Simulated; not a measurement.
According to DFT-r²SCAN+D4 with PAW potentials, Cd in the hcp (Mg type) structure (P6_3/mmc) relaxes to a = 2.979 Å, c = 5.555 Å. Cd has 12 nearest neighbours from 2.98 Å (anticuboctahedral).

Electronic character: metallic (no gap).

Measured, for comparison: V (Å³/atom) 21.01 [static lattice; 0 K; as given in K. Lejaeghere, V. Van Speybroeck, G. Van Oost et al., Critical reviews in solid state and materials sciences (2013), arXiv:1204.2733] against 21.35. The calculation is for a static lattice.

The cell was relaxed with r²SCAN+D4 under the symmetry of its start. The pairwise dispersion correction was not fitted to metals. Axis ratios of metals converge slowly with the k-mesh, so a and c are less sure than the volume. Spin–orbit coupling is left out wherever it is not named.

Potentials: the earlier of the program's two PAW sets. The files were generated under PBE; for other functionals the program regenerates the frozen cores, and for LDA and PBEsol the local potential too.
